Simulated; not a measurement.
With HSE06 (plane waves, PAW), MgTe in the zinc blende structure (F-43m) relaxes to a = 6.464 Å. Te has 4 nearest neighbours from 2.80 Å (tetrahedral); Mg has 4 nearest neighbours from 2.80 Å (tetrahedral).

It is gapped at this level: 3.27 eV (direct). The valence maximum lies at Γ and the conduction minimum at Γ.

An equation-of-state fit gives a bulk modulus of 37.0 GPa. Bader charges are Te -1.59, Mg +1.59 e.

Measured, for comparison: gap (eV) 3.67 [0 K or low temperature; 2 K; as given in arXiv:1206.3780] against 3.27 (no spin–orbit coupling). The calculation is for a static lattice.

Symmetry was held in the HSE06 relaxation. The hybrid was solved on a coarse mesh, the path and, where they were found, the r²SCAN edge points; its band edges are the extreme levels among these. Scalar-relativistic: spin–orbit coupling is off unless named, which matters more the heavier the elements.

Potentials: the later of the program's two PAW sets.
